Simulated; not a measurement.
**MgH₃+ (triplet): correlated methods under varied settings at a displaced geometry (v1)**

Aim: run MgH₃+ (triplet) at one geometry under a spread of methods and options, and see what each costs and gives.

Program: an electronic-structure code, Gaussian basis. Level of theory: the settings change from run to run. These are calculated values, not measurements.

23 further runs of the same task are left out: 10 for a known fault of the program, 3 that didn't finish, 10 set aside as unsound or not needed. Runs told in other sessions of the task aren't counted.

**1. The system**

The geometry is a PBE0/def2-TZVP stationary point (not a proven minimum) with its atoms shifted at random (size 0.040 Å).

4 atoms, charge 1, spin multiplicity 3.

Atoms are counted from 1 here; the program's logs count them from 0.

Bond lengths: Mg1–H2 1.878 Å, Mg1–H3 1.894 Å, Mg1–H4 1.924 Å. Angles: H2–Mg1–H3 118.6°, H2–Mg1–H4 120.7°, H3–Mg1–H4 120.7°.

As a file:

```
Mg    0.00034   -0.00027    0.00328
H     1.87804   -0.00050   -0.00178
H    -0.90557    1.66179   -0.05529
H    -0.98078   -1.65474   -0.02199
```

**2. CASSCF(4,9)/6-31G***

Input file in.yaml:

```yaml
crystal:
  periodic: [false, false, false]
  atoms:
    - {symbol: Mg, position_ang: [0.000345, -0.000272, 0.003278]}
    - {symbol: H, position_ang: [1.878037, -0.000497, -0.001775]}
    - {symbol: H, position_ang: [-0.905566, 1.661794, -0.055288]}
    - {symbol: H, position_ang: [-0.980784, -1.654736, -0.021986]}
basis:
  gaussian: {orbitals: "6-31G*"}
total_charge: 1
magnetization: {spin_polarized: false, initial_magnetization: 2}
correlation: {active_space: {window: {electrons: 4, orbitals: 9}}}
```

Run with:

```sh
dft run in.yaml --threads 1 --pin off --events-out ev --progress --plain --max-ram 2393MiB
```

Output:

```text
Functional definition: HF
  name "HF"
  cite "Fock, Z. Phys. 61, 126 (1930) doi:10.1007/BF01340294"
  parent pbe
  exchange = exact_x
  correlation = 0
233 factors; integrals over basis functions are off by at most 2.4e-4 eV
mean field evaluation 1: about -5465.3765 eV, gradient 5.5e0 eV
mean field evaluation 2: about -5465.4001 eV, gradient 5.5e0 eV
mean field evaluation 4: about -5465.7232 eV, gradient 3.8e-1 eV
mean field evaluation 8: about -5465.7124 eV, gradient 2.7e-1 eV
mean field evaluation 16: about -5465.9790 eV, gradient 9.4e-7 eV
mean field -5465.97901265 eV, -200.8710237413 hartree, gradient 9.4e-7 eV, S^2 2.000000; 0 other end points of the search recorded, 0 dependent functions left out
reference -5465.97901265 eV, -200.8710237413 hartree; 8, 6 occupied and 17, 19 virtual orbitals, 233 factors
state -5467.31835924 eV, -200.9202438207 hartree
Total energy: -5467.31835924 eV, -200.9202438207 hartree
```

It took 6.5 s on 1 thread of Arm Neoverse V1, shared host.

From the report: 1,296 determinants; active occupations 1.90, 1.00, 1.00, 0.08, 0.01, 0.01, 0.00, 0.00, 0.00.

**3. MP2 on UHF/6-31G**

in.yaml: that of step 2 with these lines changed.

```diff
@@ -8,5 +8,7 @@
 basis:
-  gaussian: {orbitals: "6-31G*"}
+  gaussian: {orbitals: 6-31G}
 total_charge: 1
-magnetization: {spin_polarized: false, initial_magnetization: 2}
-correlation: {active_space: {window: {electrons: 4, orbitals: 9}}}
+magnetization: {spin_polarized: true, initial_magnetization: 2}
+hamiltonian: {pseudopotentials: {relativity: none}}
+correlation: {method: mp2, electrons: outside_noble_gas}
+accuracy: high
```

The command is unchanged.

Output:

```text
Functional definition: HF
  name "HF"
  cite "Fock, Z. Phys. 61, 126 (1930) doi:10.1007/BF01340294"
  parent pbe
  exchange = exact_x
  correlation = 0
423 factors; integrals over basis functions are off by at most 3.4e-9 eV
mean field evaluation 1: about -5465.2838 eV, gradient 6.4e0 eV
mean field evaluation 2: about -5465.3065 eV, gradient 6.4e0 eV
mean field evaluation 4: about -5466.2840 eV, gradient 9.2e-1 eV
mean field evaluation 8: about -5466.3081 eV, gradient 2.8e-4 eV
mean field -5466.30809790 eV, -200.8831174010 hartree, gradient 1.7e-8 eV, S^2 2.204638; 0 other end points of the search recorded, 0 dependent functions left out
5 core orbitals not correlated: weight in the atoms' cores, before any rotation towards them, 1.000 or more for the frozen orbitals, at most 0.000 for the correlated occupied ones
reference -5466.30809790 eV, -200.8831174010 hartree; 3, 1 occupied and 11, 13 virtual orbitals, 423 factors
second order -0.34642900 eV of doubles, -0.00000000 eV of singles
Total energy: -5466.65452689 eV, -200.8958484318 hartree
```

Wall time 0.18 s (1 thread of Arm Neoverse V1, shared host).

From the report: ⟨S²⟩ of the determinant 2.205 (pure triplet: 2.00).

**4. CCSDT(Q)/6-31G***

Input file in.yaml:

```yaml
crystal:
  periodic: [false, false, false]
  atoms:
    - {symbol: Mg, position_ang: [0.000345, -0.000272, 0.003278]}
    - {symbol: H, position_ang: [1.878037, -0.000497, -0.001775]}
    - {symbol: H, position_ang: [-0.905566, 1.661794, -0.055288]}
    - {symbol: H, position_ang: [-0.980784, -1.654736, -0.021986]}
basis:
  gaussian: {orbitals: "6-31G*"}
total_charge: 1
magnetization: {spin_polarized: false, initial_magnetization: 2}
hamiltonian: {xc: {name: PBE}}
correlation: {method: ccsdt_q, electrons: outside_noble_gas}
```

Launched as before.

Output, shortened:

```text
Functional definition: PBE
  name "PBE"
  cite "Perdew, Burke & Ernzerhof, Phys. Rev. Lett. 77, 3865 (1996) doi:10.1103/PhysRevLett.77.3865"
  parent pbe
[...]
427 factors; integrals over basis functions are off by at most 2.6e-7 eV
[...]
mean field -5476.18059143 eV, -201.2459248464 hartree, gradient 9.3e-7 eV, S^2 2.000000; 2 other end points of the search recorded, 0 dependent functions left out
[...]
5 core orbitals not correlated: weight in the atoms' cores, before any rotation towards them, 1.000 or more for the frozen orbitals, at most 0.000 for the correlated occupied ones
reference -5465.56031584 eV, -200.8556369174 hartree; 3, 1 occupied and 17, 19 virtual orbitals, 427 factors
second order -0.87522331 eV of doubles, -0.48735462 eV of singles
cycle   1  -1.58750032 eV  change   -3.2e-1 eV  update   6.9e-2
[...]
cycle  15  -1.83220136 eV  change    1.7e-8 eV  update   3.9e-7
perturbative correction -0.00004984 eV, -0.0000018315 hartree
WARN: these amplitudes may be one of several solutions (largest doubles amplitude 0.12, level shift 1.54 eV)
Total energy: -5467.39256704 eV, -200.9229709070 hartree
```

Wall time 2 s (1 thread of Arm Neoverse V1, shared host).

From the report: correlation -1.8323 eV; T1 0.069; largest double amplitude 0.12. The orbitals are Kohn-Sham ones, so correlation energy and T1 don't compare with those on Hartree-Fock orbitals. The report flags that the cluster equations may have other roots.

**5. CCSD(T) on UHF/STO-3G**

in.yaml: that of step 4 with these lines changed.

```diff
@@ -8,6 +8,6 @@
 basis:
-  gaussian: {orbitals: "6-31G*"}
+  gaussian: {orbitals: STO-3G}
 total_charge: 1
-magnetization: {spin_polarized: false, initial_magnetization: 2}
-hamiltonian: {xc: {name: PBE}}
-correlation: {method: ccsdt_q, electrons: outside_noble_gas}
+magnetization: {spin_polarized: true, initial_magnetization: 2}
+correlation: {method: ccsd_t, electrons: all}
+output: {forces: true}
```

The command is unchanged.

Output, shortened:

```text
Functional definition: HF
  name "HF"
  cite "Fock, Z. Phys. 61, 126 (1930) doi:10.1007/BF01340294"
  parent pbe
[...]
117 factors; integrals over basis functions are off by at most 8.5e-4 eV
[...]
mean field -5400.35332344 eV, -198.4593241456 hartree, gradient 3.6e-6 eV, S^2 2.255422; 0 other end points of the search recorded, 0 dependent functions left out
reference -5400.35332344 eV, -198.4593241456 hartree; 8, 6 occupied and 4, 6 virtual orbitals, 117 factors
second order -0.74622042 eV of doubles, -0.00000000 eV of singles
cycle   1  -0.86698454 eV  change   -1.2e-1 eV  update   5.1e-2
[...]
cycle  13  -1.22875702 eV  change    7.8e-7 eV  update   1.6e-6
perturbative correction -0.02485655 eV, -0.0009134614 hartree
[...]
Total energy: -5401.60693701 eV, -198.5053935945 hartree
Atom 0 at     0.000345    -0.000272     0.003278 Å, force     0.109416     0.094875    -0.051435 eV/Å
Atom 1 at     1.878037    -0.000497    -0.001775 Å, force    -1.152593    -0.000313     0.003437 eV/Å
Atom 2 at    -0.905566     1.661794    -0.055288 Å, force     0.526201    -0.966088     0.034366 eV/Å
Atom 3 at    -0.980784    -1.654736    -0.021986 Å, force     0.516976     0.871526     0.013632 eV/Å
Dipole moment:    -0.040025    -0.033253     0.012101 e Å
```

It took 0.39 s on 1 thread of Arm Neoverse V1, shared host.

From the report: ⟨S²⟩ of the determinant 2.255 (pure triplet: 2.00); correlation -1.2536 eV; T1 0.024; largest double amplitude 0.14.

**6. CCSD on ROHF/def2-SVPD**

in.yaml: that of step 5 with these lines changed.

```diff
@@ -8,6 +8,5 @@
 basis:
-  gaussian: {orbitals: STO-3G}
+  gaussian: {orbitals: def2-SVPD}
 total_charge: 1
-magnetization: {spin_polarized: true, initial_magnetization: 2}
-correlation: {method: ccsd_t, electrons: all}
-output: {forces: true}
+magnetization: {spin_polarized: false, initial_magnetization: 2}
+correlation: {method: ccsd, electrons: outside_noble_gas}
```

Launched as before.

Output, shortened:

```text
Functional definition: HF
  name "HF"
  cite "Fock, Z. Phys. 61, 126 (1930) doi:10.1007/BF01340294"
  parent pbe
[...]
392 factors; integrals over basis functions are off by at most 3.8e-4 eV
[...]
mean field -5464.50186855 eV, -200.8167396968 hartree, gradient 2.8e-6 eV, S^2 2.000000; 9 other end points of the search recorded, 0 dependent functions left out
determinant -5464.50186855 eV, -200.8167396968 hartree, with singles and doubles -5466.00146426 eV, -200.8718488227 hartree
determinant -5464.46079926 eV, -200.8152304281 hartree, with singles and doubles -5466.00542384 eV, -200.8719943346 hartree
determinant -5464.38611364 eV, -200.8124857824 hartree, with singles and doubles -5466.00458281 eV, -200.8719634273 hartree
determinant -5464.23883187 eV, -200.8070732771 hartree, with singles and doubles -5466.12286263 eV, -200.8763101304 hartree
[...]
determinant -5464.38611364 eV, -200.8124857824 hartree, with singles and doubles -5466.13052870 eV, -200.8765918534 hartree
determinant -5464.23883187 eV, -200.8070732771 hartree, with singles and doubles -5466.14309865 eV, -200.8770537907 hartree
determinant -5464.19822079 eV, -200.8055808475 hartree, with singles and doubles -5466.14348830 eV, -200.8770681099 hartree
determinant -5464.17493962 eV, -200.8047252801 hartree, with singles and doubles -5466.14670373 eV, -200.8771862749 hartree
5 core orbitals not correlated: weight in the atoms' cores, before any rotation towards them, 1.000 or more for the frozen orbitals, at most 0.000 for the correlated occupied ones
reference -5464.17493962 eV, -200.8047252801 hartree; 3, 1 occupied and 37, 39 virtual orbitals, 392 factors
second order -1.06039147 eV of doubles, -0.43368259 eV of singles
cycle   1  -1.71736497 eV  change   -3.4e-1 eV  update   6.8e-2
[...]
cycle  16  -1.97176541 eV  change    1.1e-8 eV  update   1.1e-6
WARN: these amplitudes may be one of several solutions (largest doubles amplitude 0.11, level shift 1.87 eV)
Total energy: -5466.14670502 eV, -200.8771863224 hartree
```

Run time: 3.3 s. Hardware: 1 thread of Arm Neoverse V1, shared host.

From the report: correlation -1.9718 eV; T1 0.072; largest double amplitude 0.11. The report flags that the cluster equations may have other roots.

**7. CCSDT on ROHF/6-31G***

in.yaml: that of step 6 with these lines changed.

```diff
@@ -8,5 +8,6 @@
 basis:
-  gaussian: {orbitals: def2-SVPD}
+  gaussian: {orbitals: "6-31G*", fitting: {mean_field: def2-universal-jkfit}}
 total_charge: 1
 magnetization: {spin_polarized: false, initial_magnetization: 2}
-correlation: {method: ccsd, electrons: outside_noble_gas}
+correlation: {method: ccsdt, electrons: all}
+output: {forces: true}
```

Same command.

Output, shortened:

```text
Functional definition: HF
  name "HF"
  cite "Fock, Z. Phys. 61, 126 (1930) doi:10.1007/BF01340294"
  parent pbe
[...]
166 factors; integrals over basis functions are off by at most 1.6e-1 eV
[...]
mean field -5465.97924762 eV, -200.8710323763 hartree, gradient 8.2e-7 eV, S^2 2.000000; 8 other end points of the search recorded, 0 dependent functions left out
determinant -5465.97924762 eV, -200.8710323763 hartree, with singles and doubles -5467.60990594 eV, -200.9309579644 hartree
determinant -5465.93883734 eV, -200.8695473259 hartree, with singles and doubles -5467.61225918 eV, -200.9310444440 hartree
determinant -5465.86533899 eV, -200.8668463112 hartree, with singles and doubles -5467.61718626 eV, -200.9312255109 hartree
determinant -5465.76254110 eV, -200.8630685583 hartree, with singles and doubles -5467.60398873 eV, -200.9307405106 hartree
[...]
determinant -5465.71110101 eV, -200.8611781702 hartree, with singles and doubles -5467.61953514 eV, -200.9313118307 hartree
reference -5465.71110101 eV, -200.8611781702 hartree; 8, 6 occupied and 17, 19 virtual orbitals, 166 factors
second order -0.99714516 eV of doubles, -0.40325422 eV of singles
cycle   1  -1.63088862 eV  change   -3.5e-1 eV  update   7.3e-2
[...]
cycle  18  -1.93792248 eV  change   -3.7e-7 eV  update   7.2e-7
WARN: these amplitudes may be one of several solutions (largest doubles amplitude 0.12, level shift 1.98 eV)
[...]
Total energy: -5467.64902350 eV, -200.9323955079 hartree
Atom 0 at     0.000345    -0.000272     0.003278 Å, force    -0.044063    -0.033897     0.006684 eV/Å
Atom 1 at     1.878037    -0.000497    -0.001775 Å, force     0.160187     0.001356    -0.000688 eV/Å
Atom 2 at    -0.905566     1.661794    -0.055288 Å, force    -0.064018     0.121626    -0.004463 eV/Å
Atom 3 at    -0.980784    -1.654736    -0.021986 Å, force    -0.052106    -0.089085    -0.001534 eV/Å
Dipole moment:    -0.038002    -0.032587     0.011726 e Å
```

Wall time 36 s (1 thread of Arm Neoverse V1, shared host); peak memory 0.51 GiB.

From the report: correlation -1.9379 eV; T1 0.041; largest double amplitude 0.12. The report flags that the cluster equations may have other roots.

**8. The runs in one table**

 † marks a result that the program doubts.

```csv
level,correlated,functions,energy (eV),time
"CASSCF(4,9)/6-31G*",,25,-5467.3184,6.5 s
MP2 on UHF/6-31G,outside noble gas,19,-5466.6545,0.18 s
CCSDT(Q)/6-31G* (on PBE orbitals) †,outside noble gas,25,-5467.3926,2 s
CCSD(T) on UHF/STO-3G,all,12,-5401.6069,0.39 s
CCSD on ROHF/def2-SVPD †,outside noble gas,45,-5466.1467,3.3 s
CCSDT on ROHF/6-31G* †,all,25,-5467.6490,36 s
```

**9. Summary of results**

```
quantity                         value
    runs                             6
quickest      MP2 on UHF/6-31G, 0.18 s
 slowest  CCSDT on ROHF/6-31G* †, 36 s
```

In words: Total energies in different bases, with other cores or another treatment of relativity can't be set against each other. CCSDT on ROHF/6-31G* † took 200 times as long as MP2 on UHF/6-31G; the jobs differ in more than the method.
